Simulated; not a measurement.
# BH₂− (singlet): correlated methods under varied settings at distance B1–H2 = 1.247 Å

Aim: run BH₂− (singlet) at one geometry under a spread of methods and options, and see what each costs and gives.

The runs use an electronic-structure code, Gaussian basis; the settings change from run to run.

16 further runs of the same task are left out: 2 for a known fault of the program, 13 that didn't finish, 1 set aside as unsound or not needed.

## (1) The geometry

The geometry derives from a PBE0/def2-TZVPD stationary point (not a proven minimum). One bond is set to the value named and the two fragments are kept rigid.

3 atoms, charge -1, spin multiplicity 1.

Atoms are counted from 1 here; the program's logs count them from 0.

Bond lengths: B1–H2 1.247 Å, B1–H3 1.247 Å. Angles: H2–B1–H3 102.0°.

## (2) CASSCF(6,6)/cc-pVDZ

Input file in.yaml:

```yaml
crystal:
  periodic: [false, false, false]
  atoms:
    - {symbol: B, position_ang: [0.000000, -0.123368, 0.000000]}
    - {symbol: H, position_ang: [0.000000, 0.661614, -0.969076]}
    - {symbol: H, position_ang: [0.000000, 0.661614, 0.969076]}
basis:
  gaussian: {orbitals: cc-pVDZ}
total_charge: -1
correlation: {active_space: {window: {electrons: 6, orbitals: 6}}}
scf: {lower_state_search: light}
output: {forces: true}
```

Run with:

```
> dft run in.yaml --threads 1 --pin off --events-out ev --progress --plain --max-ram 2393MiB
```

Standard output:

```text
Functional definition: HF
  name "HF"
  cite "Fock, Z. Phys. 61, 126 (1930) doi:10.1007/BF01340294"
  parent pbe
  exchange = exact_x
  correlation = 0
219 factors; integrals over basis functions are off by at most 1.1e-3 eV
mean field evaluation 1: about -698.5050 eV, gradient 1.1e1 eV
mean field evaluation 2: about -698.5048 eV, gradient 1.1e1 eV
mean field evaluation 4: about -699.1878 eV, gradient 9.2e-1 eV
mean field evaluation 8: about -699.1977 eV, gradient 5.4e-5 eV
mean field -699.19771300 eV, -25.6950420196 hartree, gradient 7.4e-7 eV, S^2 0.000000; 0 other end points of the search recorded, 0 dependent functions left out
reference -699.19771300 eV, -25.6950420196 hartree; 4, 4 occupied and 20, 20 virtual orbitals, 219 factors
state -700.44234601 eV, -25.7407814389 hartree
the calculation of the forces begins
Total energy: -700.44234601 eV, -25.7407814389 hartree
Atom 0 at     0.000000    -0.123368     0.000000 Å, force    -0.000000    -1.443944     0.000000 eV/Å
Atom 1 at     0.000000     0.661614    -0.969076 Å, force    -0.000000     0.721972    -0.719847 eV/Å
Atom 2 at     0.000000     0.661614     0.969076 Å, force    -0.000000     0.721972     0.719847 eV/Å
Dipole moment:     0.000000     0.473373    -0.000000 e Å
```

It took 0.3 s on 1 thread of Arm Neoverse V1, shared host.

From the report: 400 determinants; active occupations 1.98, 1.98, 1.89, 0.10, 0.02, 0.02.

## (3) MRCISD+Q(relaxed)(2,7)/6-31++G**

Input file in.yaml:

```yaml
crystal:
  periodic: [false, false, false]
  atoms:
    - {symbol: B, position_ang: [0.000000, -0.123368, 0.000000]}
    - {symbol: H, position_ang: [0.000000, 0.661614, -0.969076]}
    - {symbol: H, position_ang: [0.000000, 0.661614, 0.969076]}
basis:
  gaussian: {orbitals: "6-31++G**"}
total_charge: -1
hamiltonian: {pseudopotentials: {relativity: scalar}}
correlation: {method: fic_mrcisd_q_relaxed, electrons: all, active_space: {window: {electrons: 2, orbitals: 7}}}
```

Launched as before.

Standard output (excerpt; [...] marks lines left out):

```text
Functional definition: HF
  name "HF"
  cite "Fock, Z. Phys. 61, 126 (1930) doi:10.1007/BF01340294"
  parent pbe
[...]
279 factors; integrals over basis functions are off by at most 1.0e-3 eV
[...]
mean field -699.85017725 eV, -25.7190196384 hartree, gradient 3.1e-6 eV, S^2 0.000000; 3 other end points of the search recorded, 0 dependent functions left out; unrestricted orbitals would lower it
reference -699.85017725 eV, -25.7190196384 hartree; 4, 4 occupied and 27, 27 virtual orbitals, 279 factors
state -700.71436274 eV, -25.7507778695 hartree
contracted CI cycle   1: correlation 0.00000000 eV, 0.0000000000 hartree, residual 1.48e1 eV
contracted CI cycle   2: correlation -2.30696528 eV, -0.0847794102 hartree, residual 3.02e0 eV
contracted CI cycle   3: correlation -2.43671247 eV, -0.0895475318 hartree, residual 1.19e0 eV
contracted CI cycle   4: correlation -2.45734935 eV, -0.0903059229 hartree, residual 5.69e-1 eV
contracted CI cycle   5: correlation -2.46243980 eV, -0.0904929934 hartree, residual 2.36e-1 eV
contracted CI cycle   6: correlation -2.46328319 eV, -0.0905239874 hartree, residual 9.47e-2 eV
contracted CI cycle   7: correlation -2.46344064 eV, -0.0905297737 hartree, residual 4.65e-2 eV
contracted CI cycle   8: correlation -2.46348157 eV, -0.0905312780 hartree, residual 2.24e-2 eV
contracted CI cycle   9: correlation -2.46349126 eV, -0.0905316342 hartree, residual 1.05e-2 eV
contracted CI cycle  10: correlation -2.46349369 eV, -0.0905317233 hartree, residual 5.24e-3 eV
contracted CI cycle  11: correlation -2.46349417 eV, -0.0905317410 hartree, residual 2.17e-3 eV
contracted CI cycle  12: correlation -2.46349426 eV, -0.0905317441 hartree, residual 1.08e-3 eV
state -700.71436274 eV, -25.7507778695 hartree; corrected -703.29147694 eV, -25.8454850694 hartree
Total energy: -703.29147694 eV, -25.8454850694 hartree
Relativity: scalar
```

Run time: 3.4 s. Hardware: 1 thread of Arm Neoverse V1, shared host.

From the report: 21 determinants; active occupations 1.88, 0.06, 0.05, 0.01, 0.00, 0.00, 0.00.

## (4) FCI/6-31G

Input file in.yaml:

```yaml
crystal:
  periodic: [false, false, false]
  atoms:
    - {symbol: B, position_ang: [0.000000, -0.123368, 0.000000]}
    - {symbol: H, position_ang: [0.000000, 0.661614, -0.969076]}
    - {symbol: H, position_ang: [0.000000, 0.661614, 0.969076]}
basis:
  gaussian: {orbitals: 6-31G}
total_charge: -1
correlation: {method: fci, electrons: outside_noble_gas}
accuracy: high
scf: {lower_state_search: off}
output: {forces: true}
```

Same command.

Standard output (excerpt; [...] marks lines left out):

```text
Functional definition: HF
  name "HF"
  cite "Fock, Z. Phys. 61, 126 (1930) doi:10.1007/BF01340294"
  parent pbe
[...]
294 factors; integrals over basis functions are off by at most 2.7e-9 eV
[...]
mean field -698.19490988 eV, -25.6581896847 hartree, gradient 1.1e-8 eV, S^2 0.000000; 0 other end points of the search recorded, 0 dependent functions left out; unrestricted orbitals would lower it
1 core orbitals not correlated: weight in the atoms' cores, before any rotation towards them, 1.000 or more for the frozen orbitals, at most 0.000 for the correlated occupied ones
reference -698.19490988 eV, -25.6581896847 hartree; 3, 3 occupied and 9, 9 virtual orbitals, 294 factors
state -700.24338284 eV, -25.7334696772 hartree
[...]
Total energy: -700.24338284 eV, -25.7334696772 hartree
Atom 0 at     0.000000    -0.123368     0.000000 Å, force    -0.000000    -1.341809    -0.000000 eV/Å
Atom 1 at     0.000000     0.661614    -0.969076 Å, force    -0.000000     0.670905    -0.602970 eV/Å
Atom 2 at     0.000000     0.661614     0.969076 Å, force     0.000000     0.670905     0.602970 eV/Å
Dipole moment:    -0.000000     0.428360    -0.000000 e Å
Checks for a lower state left out: starts, cluster_reference, orbital_swaps, neighbouring_geometries, increment
```

Run time: 0.6 s. Hardware: 1 thread of Arm Neoverse V1, shared host.

From the report: 12,536 determinants, symmetry A1.

## (5) NEVPT2(6,7)/cc-pVDZ

Input file in.yaml:

```yaml
crystal:
  periodic: [false, false, false]
  atoms:
    - {symbol: B, position_ang: [0.000000, -0.123368, 0.000000]}
    - {symbol: H, position_ang: [0.000000, 0.661614, -0.969076]}
    - {symbol: H, position_ang: [0.000000, 0.661614, 0.969076]}
basis:
  gaussian: {orbitals: cc-pVDZ}
total_charge: -1
correlation: {method: sc_nevpt2, electrons: valence, active_space: {window: {electrons: 6, orbitals: 7}, states: [{multiplicity: 1, weights: [1, 0.5, 0.5, 1]}]}}
output: {forces: true}
```

Launched as before.

Standard output (excerpt; [...] marks lines left out):

```text
Functional definition: HF
  name "HF"
  cite "Fock, Z. Phys. 61, 126 (1930) doi:10.1007/BF01340294"
  parent pbe
[...]
428 factors; integrals over basis functions are off by at most 1.4e-7 eV
[...]
mean field -699.19771088 eV, -25.6950419416 hartree, gradient 7.6e-7 eV, S^2 0.000000; 0 other end points of the search recorded, 0 dependent functions left out; unrestricted orbitals would lower it
reference -699.19771088 eV, -25.6950419416 hartree; 4, 4 occupied and 20, 20 virtual orbitals, 428 factors
state -700.41604998 eV, -25.7398150777 hartree
state -698.81024076 eV, -25.6808026775 hartree
state -696.52977438 eV, -25.5969970834 hartree
state -695.05507801 eV, -25.5428029917 hartree
state -700.41604998 eV, -25.7398150777 hartree; corrected -702.02320268 eV, -25.7988768501 hartree
state -698.81024076 eV, -25.6808026775 hartree; corrected -700.55247540 eV, -25.7448286192 hartree
state -696.52977438 eV, -25.5969970834 hartree; corrected -698.29875904 eV, -25.6620060709 hartree
state -695.05507801 eV, -25.5428029917 hartree; corrected -696.55679401 eV, -25.5979900368 hartree
[...]
WARN: the results are in doubt because the forces break the atoms' symmetry
Total energy: -699.33520464 eV, -25.7000947440 hartree
Atom 0 at     0.000000    -0.123368     0.000000 Å, force    -0.000000    -1.397568    -0.006402 eV/Å
Atom 1 at     0.000000     0.661614    -0.969076 Å, force     0.000000     0.696191    -0.711466 eV/Å
Atom 2 at     0.000000     0.661614     0.969076 Å, force     0.000000     0.701377     0.717868 eV/Å
Dipole moment:    -0.000000     0.456331     0.014816 e Å
In doubt: the forces break the atoms' symmetry
```

Run time: 4.8 s. Hardware: 1 thread of Arm Neoverse V1, shared host.

From the report: 625 determinants; active occupations (of the averaged states) 1.97, 1.64, 1.48, 0.85, 0.03, 0.02, 0.01. The program marks this result as in doubt; its last lines say why.

## (6) MRCISD+Q(relaxed)(4,8)/def2-SVP

Input file in.yaml:

```yaml
crystal:
  periodic: [false, false, false]
  atoms:
    - {symbol: B, position_ang: [0.000000, -0.123368, 0.000000]}
    - {symbol: H, position_ang: [0.000000, 0.661614, -0.969076]}
    - {symbol: H, position_ang: [0.000000, 0.661614, 0.969076]}
basis:
  gaussian: {orbitals: def2-SVP, fitting: {mean_field: def2-universal-jkfit}}
total_charge: -1
hamiltonian: {pseudopotentials: {relativity: scalar}}
correlation: {method: fic_mrcisd_q_relaxed, electrons: valence, active_space: {window: {electrons: 4, orbitals: 8}}}
accuracy: high
scf: {lower_state_search: light}
```

Launched as before.

Standard output (excerpt; [...] marks lines left out):

```text
Functional definition: HF
  name "HF"
  cite "Fock, Z. Phys. 61, 126 (1930) doi:10.1007/BF01340294"
  parent pbe
[...]
111 factors; integrals over basis functions are off by at most 3.3e-1 eV
[...]
mean field -698.83189380 eV, -25.6815984119 hartree, gradient 9.9e-9 eV, S^2 0.000000; 0 other end points of the search recorded, 0 dependent functions left out; unrestricted orbitals would lower it
reference -698.83189380 eV, -25.6815984119 hartree; 4, 4 occupied and 20, 20 virtual orbitals, 111 factors
state -700.48469917 eV, -25.7423378891 hartree
contracted CI cycle   1: correlation -0.00000000 eV, -0.0000000000 hartree, residual 1.01e1 eV
contracted CI cycle   2: correlation -1.50563862 eV, -0.0553311987 hartree, residual 2.35e0 eV
contracted CI cycle   3: correlation -1.59234053 eV, -0.0585174353 hartree, residual 9.26e-1 eV
[...]
contracted CI cycle  12: correlation -1.61225720 eV, -0.0592493593 hartree, residual 1.59e-3 eV
contracted CI cycle  13: correlation -1.61225724 eV, -0.0592493609 hartree, residual 7.91e-4 eV
contracted CI cycle  14: correlation -1.61225726 eV, -0.0592493613 hartree, residual 3.57e-4 eV
contracted CI cycle  15: correlation -1.61225726 eV, -0.0592493614 hartree, residual 1.67e-4 eV
contracted CI cycle  16: correlation -1.61225726 eV, -0.0592493614 hartree, residual 7.94e-5 eV
contracted CI cycle  17: correlation -1.61225726 eV, -0.0592493614 hartree, residual 4.57e-5 eV
contracted CI cycle  18: correlation -1.61225726 eV, -0.0592493614 hartree, residual 2.44e-5 eV
contracted CI cycle  19: correlation -1.61225726 eV, -0.0592493614 hartree, residual 1.21e-5 eV
contracted CI cycle  20: correlation -1.61225726 eV, -0.0592493614 hartree, residual 5.52e-6 eV
state -700.48469917 eV, -25.7423378891 hartree; corrected -702.14786656 eV, -25.8034581630 hartree
Total energy: -702.14786656 eV, -25.8034581630 hartree
Relativity: scalar
```

Run time: 3.6 s. Hardware: 1 thread of Arm Neoverse V1, shared host.

From the report: 400 determinants; active occupations 1.97, 1.90, 0.08, 0.02, 0.02, 0.01, 0.01, 0.00.

## (7) All runs side by side

 † marks a result that the program doubts.

```csv
level,correlated,functions,energy (eV),time
"CASSCF(6,6)/cc-pVDZ",,24,-700.4423,0.3 s
"MRCISD+Q(relaxed)(2,7)/6-31++G** (relativity set)",all,31,-703.2915,3.4 s
FCI/6-31G,outside noble gas,13,-700.2434,0.6 s
"NEVPT2(6,7)/cc-pVDZ (mean of several states) †",valence,24,-699.3352,4.8 s
"MRCISD+Q(relaxed)(4,8)/def2-SVP (relativity set)",valence,24,-702.1479,3.6 s
```

## (8) Summary of results

| quantity | value |
| --- | --- |
| runs | 5 |
| quickest | CASSCF(6,6)/cc-pVDZ, 0.3 s |
| slowest | NEVPT2(6,7)/cc-pVDZ (mean of several states) †, 4.8 s |

**Reading.** Total energies in different bases, with other cores or another treatment of relativity can't be set against each other. NEVPT2(6,7)/cc-pVDZ (mean of several states) † took 16 times as long as CASSCF(6,6)/cc-pVDZ; the jobs differ in more than the method.
